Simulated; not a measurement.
MnB: computed property card

MnB:
```yaml
crystal:
  lattice:
    - [5.36010, 0.00000, 0.00000]
    - [0.00000, 2.96151, 0.00000]
    - [0.00000, 0.00000, 4.06818]
  atoms:
    - { symbol: Mn, position: [0.17587, 0.25000, 0.87651] }
    - { symbol: Mn, position: [0.82413, 0.75000, 0.12349] }
    - { symbol: Mn, position: [0.32413, 0.75000, 0.37651] }
    - { symbol: Mn, position: [0.67587, 0.25000, 0.62349] }
    - { symbol: B, position: [0.03421, 0.25000, 0.38315] }
    - { symbol: B, position: [0.96579, 0.75000, 0.61685] }
    - { symbol: B, position: [0.46579, 0.75000, 0.88315] }
    - { symbol: B, position: [0.53421, 0.25000, 0.11685] }
```
The run is spin-polarised; directions of the spins, atom by atom: ↑ ↑ ↑ ↑ 0 0 0 0.

Space group Pnma (No. 62); conventional cell a = 5.3601 Å, b = 2.9615 Å, c = 4.0682 Å, α = β = γ = 90.00°.

Method: DFT-PBEsol with PAW potentials. Structure relaxed to zero pressure with the same functional. Other levels are named where they apply.

### Cell and energy

```
Property                                                             Value
-----------------------------------------------------  -------------------
Volume per atom                                                    8.07 Å³
Density                                                         6.76 g/cm³
Formation energy from the elements (no fitted shifts)  -49 kJ/mol of atoms
```

### Electronic structure

```
Property                                                                     Value
------------------------------------  --------------------------------------------
Electronic character                                             metallic (no gap)
Density of states at the Fermi level  0.59 states/eV per atom (mean over ±0.08 eV)
```

### Magnetism

```
Item                      Result
--------------  ----------------
Magnetic order     ferromagnetic
Net moment      0.88 μB per atom
```

### Mechanics

```
Quantity                             Result
----------------------------------  -------
Bulk modulus (Birch–Murnaghan fit)  275 GPa
Pressure derivative B′                  3.6
```

Measured values beside these (the calculation is for a static lattice, so differences also hold thermal and zero-point effects unless the basis says static lattice):

```tsv
quantity	measured	PBEsol	basis and source
ΔH_f (eV/atom)	-0.37	-0.51	room temperature; 298 K; as given in Amanda Wang, Ryan Kingsbury, Matthew McDermott et al., Scientific Reports (2021), doi:10.1038/s41598-021-94550-5
```

The first step of the workflow began from a Materials Project structure, measured or hypothetical; the Crystallography Open Database files this formula in space group No. 62, but the cells were not matched. Its standing as an ambient phase is unchecked. Symmetry was held in the PBEsol relaxation; whether a distortion lowers the energy is not shown. The final state is ferromagnetic, chosen from 5 collinear starts compared on coarse meshes (ties went to the first, and starts can fall back to one state), not a proven ground state. Point labels and valley counts follow the cell and symmetry of the run, lower than the named group. The references are the lowest solids computed at this level, not always the standard phases.

Potentials: the later of the program's two PAW sets.
